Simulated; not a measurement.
# Rh: computed property card

Rh:
```
Rh
1.0
    0.00000     1.91505     1.91505
    1.91505     0.00000     1.91505
    1.91505     1.91505     0.00000
Rh
1
Cartesian
  0.00000   0.00000   0.00000
```

Space group Fm-3m (No. 225), fcc (Cu type); conventional cell a = b = c = 3.8301 Å, α = β = γ = 90.00°.

Method: PBE (plane waves, PAW). Geometry: relaxed at this level of theory. Other levels are named where they apply.

Cell and energy:

* **Volume per atom**: 14.05 Å³
* **Density**: 12.17 g/cm³

Electronic structure:

Electronic character: metallic (no gap)
Density of states at the Fermi level: 1.3 states/eV per atom (mean over ±0.08 eV)

Mechanics:

- Bulk modulus (Birch–Murnaghan fit) = 257 GPa
- Pressure derivative B′ = 5.2
- Elastic constants (relaxed ions, GPa) = C11 = 409, C12 = 181, C44 = 183
- Mechanical stability = stable (all eigenvalues of C positive)
- Hill bulk and shear moduli = 257 and 152 GPa
- Young's modulus = 380 GPa
- Poisson's ratio = 0.25
- Debye temperature from the elastic constants = 484 K

Measured values beside these (the calculation is for a static lattice, so differences also hold thermal and zero-point effects unless the basis says static lattice):

| quantity | measured | PBE | basis and source |
|---|---|---|---|
| a (Å) | 3.794 | 3.830 | static lattice; 0 K; static lattice: zero-point anharmonic expansion removed; as given in Daniel Mejia-Rodriguez, S. B. Trickey, Physical review. B. (2018), arXiv:1807.09216 |
| B₀ (GPa) | 271 | 257 | static lattice; 0 K; corrected for temperature and zero-point phonon effects; as given in H. Levämäki, M. P. J. Punkkinen, K. Kokko et al., Physical Review B (2014), arXiv:1402.3671 |
| C11 (GPa) | 413 | 409 | temperature not stated; as given in Michael J. Mehl, Dimitrios A. Papaconstantopoulos, Physical review. B, Condensed matter (1996), arXiv:mtrl-th/9602003 |
| C12 (GPa) | 194 | 181 | temperature not stated; as given in Michael J. Mehl, Dimitrios A. Papaconstantopoulos, Physical review. B, Condensed matter (1996), arXiv:mtrl-th/9602003 |
| C44 (GPa) | 184 | 183 | temperature not stated; as given in Michael J. Mehl, Dimitrios A. Papaconstantopoulos, Physical review. B, Condensed matter (1996), arXiv:mtrl-th/9602003 |

The cell was relaxed with PBE under the symmetry of its start. The run is not spin-polarised. As this level gives no gap, shear constants depend on the k-mesh and smearing (Fermi–Dirac, 0.1 eV here). On the denser mesh and wider smearing of the elastic run this cell carries a stress of 0.4 GPa. Spin–orbit coupling is left out wherever it is not named.

Potentials: the earlier of the program's two PAW sets.
